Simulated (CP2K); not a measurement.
# wB97X/def2-SVP run of C3H6O (propylene oxide), part 2 of 2

CP2K 2026.2. The steps go on from the part before.

## Step 3: The distorted shape at the same level

File run.inp:

```
&GLOBAL
  PROJECT run
  RUN_TYPE ENERGY
  PRINT_LEVEL MEDIUM
&END

&FORCE_EVAL
  METHOD QUICKSTEP
  &DFT
    BASIS_SET_FILE_NAME ./def2_svp.basis
    POTENTIAL_FILE_NAME POTENTIAL
    &QS
      METHOD GAPW
      EPS_DEFAULT 1.0E-10
    &END
    ! real-space grids
    &MGRID
      CUTOFF 280
      REL_CUTOFF 50
      NGRIDS 4
    &END
    ! no periodic images
    &POISSON
      PERIODIC NONE
      POISSON_SOLVER MULTIPOLE
    &END
    &SCF
      SCF_GUESS ATOMIC
      EPS_SCF 1.0E-06
      MAX_SCF 50
      &OT
        MINIMIZER CG
        PRECONDITIONER FULL_ALL
      &END
      &OUTER_SCF
        EPS_SCF 1.0E-06
        MAX_SCF 5
      &END
    &END
    &XC
      &XC_FUNCTIONAL
        &HYB_GGA_XC_WB97X
        &END
      &END
      &HF
        FRACTION 1.0
        &SCREENING
          EPS_SCHWARZ 1.0E-10
        &END
        &INTERACTION_POTENTIAL
          POTENTIAL_TYPE MIX_CL
          SCALE_COULOMB 0.157706
          SCALE_LONGRANGE 0.842294
          OMEGA 0.3
        &END
        &MEMORY
          MAX_MEMORY 1050
        &END
      &END
    &END
    ! extra output
    &PRINT
      &MOMENTS
        PERIODIC F
        REFERENCE COM
        MAX_MOMENT 1
      &END
      &MO_CUBES
        NLUMO 1
        NHOMO -1
        WRITE_CUBE F
      &END
      &LOWDIN ON
      &END
      &HIRSHFELD OFF
      &END
    &END
  &END
  ! structure
  &SUBSYS
    ! box in angstrom
    &CELL
      ABC 10.8 9.8 11.2
      PERIODIC NONE
    &END
    &COORD
      SCALED T
      C    0.48103088   0.53950000   0.38206250
      C    0.50306792   0.47450000   0.50095536
      C    0.41088273   0.47770408   0.59612500
      O    0.43090125   0.35746939   0.52834821
      H    0.38201236   0.54557143   0.36331250
      H    0.51976236   0.64253061   0.38003571
      H    0.52493829   0.48033673   0.31101786
      H    0.67703394   0.45712459   0.54904089
      H    0.32296606   0.52874490   0.58015179
      H    0.43984569   0.47237755   0.68898214
    &END
    &KIND C
      BASIS_SET def2-SVP
      POTENTIAL ALL
      LEBEDEV_GRID 194
      RADIAL_GRID 100
    &END
    &KIND O
      BASIS_SET def2-SVP
      POTENTIAL ALL
      LEBEDEV_GRID 194
      RADIAL_GRID 100
    &END
    &KIND H
      BASIS_SET def2-SVP
      POTENTIAL ALL
      LEBEDEV_GRID 194
      RADIAL_GRID 100
    &END
  &END
&END
```

Command:

```sh
OMP_NUM_THREADS=1 cp2k.psmp -i run.inp > run.out 2>&1
```

What it wrote:

```text
CP2K| version string:                                       CP2K version 2026.2
 CP2K| Input file name                                                   run.inp

 GLOBAL| Basis set file name                                    ./def2_svp.basis
 GLOBAL| Potential file name                                           POTENTIAL
 GLOBAL| Coordinate file name                                      __STD_INPUT__
 GLOBAL| Method name                                                        CP2K
 GLOBAL| Project name                                                        run
 GLOBAL| Run type                                                         ENERGY
 GLOBAL| FFT library                                                       FFTW3
 GLOBAL| Diagonalization library                                       ScaLAPACK
 GLOBAL| Global print level                                               MEDIUM
 GLOBAL| Total number of message passing processes                             1
 GLOBAL| Number of threads for this process                                    1
 GLOBAL| CPU model name                                                  UNKNOWN

 CELL| Volume [angstrom^3]:                                          1185.408000
 CELL| Vector a [angstrom]:      10.800     0.000     0.000   |a| =    10.800000
 CELL| Vector b [angstrom]:       0.000     9.800     0.000   |b| =     9.800000
 CELL| Vector c [angstrom]:       0.000     0.000    11.200   |c| =    11.200000
 CELL| Angle (b,c), alpha [degree]:                                    90.000000
 CELL| Angle (a,c), beta  [degree]:                                    90.000000
 CELL| Angle (a,b), gamma [degree]:                                    90.000000
 CELL| Numerically orthorhombic:                                             YES
 CELL| Periodicity                                                          NONE

 GENERATE|  Preliminary Number of Bonds generated:                             0
 GENERATE|  Achieved consistency in connectivity generation.

 PW_GRID| Information for grid number                                          1
 PW_GRID| Cutoff [a.u.]                                                     25.4
 PW_GRID| spherical cutoff:                                                   NO
 PW_GRID|   Bounds   1              0      49                Points:          50
 PW_GRID|   Bounds   2              0      49                Points:          50
 PW_GRID|   Bounds   3              0      49                Points:          50
 PW_GRID| Volume element (a.u.^3)  0.6400E-01     Volume (a.u.^3)      7999.5298
 PW_GRID| Grid span                                                    HALFSPACE

 DFT| Spin restricted Kohn-Sham (RKS) calculation                            RKS
 DFT| Multiplicity                                                             1
 DFT| Number of spin states                                                    1
 DFT| Charge                                                                   0
 DFT| Self-interaction correction (SIC)                                       NO
 DFT| Cutoffs: density                                              1.000000E-10
 DFT|          gradient                                             1.000000E-10
 DFT|          tau                                                  1.000000E-10
 DFT|          cutoff_smoothing_range                               0.000000E+00
 DFT| XC density smoothing                                                  NONE
 DFT| XC derivatives                                                          PW

 FUNCTIONAL| HYB_GGA_XC_WB97X:
 FUNCTIONAL| {scale=1.000, spin-unpolarized}

[... 231 lines left out ...]
  Decoupling Energy:                                               0.0019711597
[... 6 lines left out ...]
  Decoupling Energy:                                               0.0005767836
[... 5 lines left out ...]
  Decoupling Energy:                                               0.0005949500
[... 5 lines left out ...]
  Decoupling Energy:                                               0.0001713920
[... 5 lines left out ...]
  Decoupling Energy:                                               0.0001312071
[... 5 lines left out ...]
  Decoupling Energy:                                               0.0000824935
[... 5 lines left out ...]
  Decoupling Energy:                                               0.0000738243
[... 5 lines left out ...]
  Decoupling Energy:                                               0.0001102769
[... 5 lines left out ...]
  Decoupling Energy:                                               0.0000903855
[... 5 lines left out ...]
  Decoupling Energy:                                               0.0001070604
[... 5 lines left out ...]
  Decoupling Energy:                                               0.0001297824
[... 5 lines left out ...]
  Decoupling Energy:                                               0.0000971364
[... 5 lines left out ...]
  Decoupling Energy:                                               0.0001534222
[... 5 lines left out ...]
  Decoupling Energy:                                               0.0002608355
[... 5 lines left out ...]
  Decoupling Energy:                                               0.0002645190
[... 5 lines left out ...]
  Decoupling Energy:                                               0.0002252961
[... 5 lines left out ...]
  Decoupling Energy:                                               0.0002273865
[... 5 lines left out ...]
  Decoupling Energy:                                               0.0002185038
[... 5 lines left out ...]
  Decoupling Energy:                                               0.0002177990
[... 5 lines left out ...]
  Decoupling Energy:                                               0.0002015330
[... 5 lines left out ...]
  Decoupling Energy:                                               0.0002014003
[... 5 lines left out ...]
  Decoupling Energy:                                               0.0001991448
[... 5 lines left out ...]
  Decoupling Energy:                                               0.0001988032
[... 5 lines left out ...]
  Decoupling Energy:                                               0.0001971635
[... 5 lines left out ...]
  Decoupling Energy:                                               0.0001966066
[... 5 lines left out ...]
  Decoupling Energy:                                               0.0001975207
[... 5 lines left out ...]
  Decoupling Energy:                                               0.0001979090
[... 5 lines left out ...]
  Decoupling Energy:                                               0.0001993811
[... 5 lines left out ...]
  Decoupling Energy:                                               0.0001991511
[... 5 lines left out ...]
  Decoupling Energy:                                               0.0001994291
[... 5 lines left out ...]
  Decoupling Energy:                                               0.0001993182
[... 5 lines left out ...]
  Decoupling Energy:                                               0.0001993164
[... 5 lines left out ...]
  Decoupling Energy:                                               0.0001992009
[... 17 lines left out ...]
  Core Hamiltonian energy:                                    -25.60728932246013
[... 2 lines left out ...]
  Hartree-Fock Exchange energy:                                -8.24914840952113
[... 17 lines left out ...]
  Step     Update method      Time    Convergence         Total energy    Change
[... 5 lines left out ...]
  Decoupling Energy:                                               0.0001994707
[... 1 line left out ...]
  Decoupling Energy:                                               0.0001993675
     - OT LS       0.18E+00    0.6                     -192.7877906607
  Decoupling Energy:                                               0.0001994159
     3 OT CG       0.18E+00    1.1     0.00000327      -192.7877906648 -5.31E-09
  Decoupling Energy:                                               0.0001994159
     - OT LS       0.21E+00    0.6                     -192.7877906663
  Decoupling Energy:                                               0.0001994159
     4 OT CG       0.21E+00    1.1     0.00000078      -192.7877906664 -1.55E-09

  *** SCF run converged in     4 steps ***

  Electronic density on regular grids:        -25.0795445709        6.9204554291
  Core density on regular grids:               32.0000000000        0.0000000000
  Hard and soft densities (Lebedev):          -54.6663491918      -47.7458937469
  Total Rho_soft + Rho1_hard - Rho1_soft      -32.0000000158
  Total charge density (r-space):              -0.0000000158
  Total Rho_soft + Rho0_soft (g-space):        -0.0000001013

  Overlap energy of the core charge distribution:               0.00000477857763
  Self energy of the core charge distribution:               -168.71120383823850
  Core Hamiltonian energy:                                    -25.60725539960691
  Hartree energy:                                              60.24268557336942
  Exchange-correlation energy:                                 -6.71490629831386
  Hartree-Fock Exchange energy:                                -8.24915500897052

  GAPW| Exc from hard and soft atomic rho1:                   -11.87379859847672
  GAPW| local Eh = 1 center integrals:                        -31.87416187472632

  Total energy:                                              -192.78779066638577

  outer SCF iter =    2 RMS gradient =   0.78E-06 energy =       -192.7877906664
  outer SCF loop converged in   2 iterations or  106 steps

 !-----------------------------------------------------------------------------!
                     Mulliken Population Analysis

 #  Atom  Element  Kind  Atomic population                           Net charge
       1     C        1          5.976081                              0.023919
       2     C        1          6.059285                             -0.059285
       3     C        1          5.861329                              0.138671
[... 6 lines of this table left out ...]
      10     H        3          0.942138                              0.057862
 # Total charge                             32.000000                  0.000000

 !-----------------------------------------------------------------------------!

 LOWDIN POPULATION ANALYSIS

 #  Atom  Element  Kind  Atomic population                           Net charge
       1     C        1          6.066506                             -0.066506
       2     C        1          5.951525                              0.048475
       3     C        1          5.938397                              0.061603
[... 6 lines of this table left out ...]
      10     H        3          0.976527                              0.023473
 # Total charge                             32.000000                  0.000000

 ELECTRIC/MAGNETIC MOMENTS
  Reference Point [Bohr]              9.32553314      8.54146516     10.60964239
  Charges
    Electronic=    -32.00000000    Core=    32.00000000    Total=     0.00000000
  Dipoles are based on the traditional operator.
  Dipole moment [Debye]
    X= -0.9472149E+00 Y=  0.1980995E+01 Z= -0.2490536E+00  Total=      2.2098838

  Eigenvalues of the occupied subspace spin            1
 ---------------------------------------------
     -19.23525884    -10.38040834    -10.33275749    -10.28611407
      -1.21896606     -0.88097585     -0.79108134     -0.69803894
      -0.62008710     -0.58661429     -0.54924909     -0.52555635
      -0.49804301     -0.43247371     -0.41470431     -0.35167658
 Fermi Energy [eV] :   -9.569606

  Using OT eigensolver for additional unoccupied orbitals spin            1
  Lowest Eigenvalues of the unoccupied subspace spin            1
 -----------------------------------------------------
 WARNING : did not converge in ot_eigensolver
 number of iterations          299  exceeded maximum
 current gradient / target gradient   2.6396204418751138E-005  /    1.0000000000000001E-005
       0.02345227

 HOMO - LUMO gap [eV] :   10.207775

 ENERGY| Total FORCE_EVAL ( QS ) energy [hartree]           -192.787790666385774

 MEMORY| Estimated peak process memory [MiB]                                 726

 -------------------------------------------------------------------------------
 ----                             MULTIGRID INFO                            ----
 -------------------------------------------------------------------------------
 count for grid        1:           3378          cutoff [a.u.]          140.00
 count for grid        2:           1062          cutoff [a.u.]           46.67
 count for grid        3:            397          cutoff [a.u.]           15.56
 count for grid        4:             12          cutoff [a.u.]            5.19
 total gridlevel count  :           4849

 -------------------------------------------------------------------------------
 -                                                                             -
 -                                T I M I N G                                  -
 -                                                                             -
 -------------------------------------------------------------------------------
 SUBROUTINE                       CALLS  ASD         SELF TIME        TOTAL TIME
                                MAXIMUM       AVERAGE  MAXIMUM  AVERAGE  MAXIMUM
 CP2K                                 1  1.0    0.036    0.036   93.555   93.555
 qs_energies                          1  2.0    0.000    0.000   93.224   93.224
 scf_env_do_scf                       1  3.0    0.000    0.000   92.201   92.201
 scf_env_do_scf_inner_loop          106  4.0    0.007    0.007   88.429   88.429
 qs_ks_update_qs_env                108  5.0    0.001    0.001   81.261   81.261
 rebuild_ks_matrix                  106  6.0    0.000    0.000   81.256   81.256
 qs_ks_build_kohn_sham_matrix       106  7.0    0.014    0.014   81.255   81.255
 qs_vxc_create                      106  8.0    0.002    0.002   37.292   37.292
 fft_wrap_pw1pw2                   1445 10.1    0.020    0.020   30.481   30.481
 fft_wrap_pw1pw2_140                962 11.6    0.223    0.223   29.452   29.452
 xc_rho_set_and_dset_create         106 10.0    0.350    0.350   28.221   28.221
 xc_functional_eval                2226 10.0    0.010    0.010   26.404   26.404
 libxc_lda_eval                    2226 11.0   26.363   26.363   26.393   26.393
 xc_vxc_pw_create                    54  9.0    0.360    0.360   25.622   25.622
 fft3d_s                           1446 12.1   18.060   18.060   18.070   18.070
 -------------------------------------------------------------------------------

 -------------------------------------------------------------------------------
```

Wall time 94 s (1 thread of Arm Neoverse V2, shared host); peak memory 0.71 GiB.

## Step 4: Outcome

This closing draws on all 2 parts.

Level: wB97X/def2-SVP.

| quantity | value |
| --- | --- |
| first shape: total energy | -192.91521 Eh |
| first shape: dipole moment | 2.03 D |
| first shape: HOMO energy | -10.09 eV |
| first shape: LUMO energy | 4.38 eV |
| first shape: HOMO–LUMO gap | 14.47 eV |
| distorted shape: total energy | -192.78779 Eh |
| distorted shape: dipole moment | 2.21 D |
| distorted shape: HOMO energy | -9.57 eV |
| distorted shape: LUMO energy | 0.64 eV |
| distorted shape: HOMO–LUMO gap | 10.21 eV |
| energy change with the C2–H8 bond stretched from 1.090 to 1.962 Å | 3.467 eV |

**Reading.** With the C2–H8 bond stretched from 1.090 to 1.962 Å the energy rises by 3.47 eV (80 kcal/mol). The first shape isn't relaxed at this level, so the change isn't measured from a minimum. A restricted reference can't describe the breaking bond well at this length. Experiment gives 2.01 D for the dipole moment (NIST CCCBDB), so the computed value is 0.02 D (1.1 %) too high.
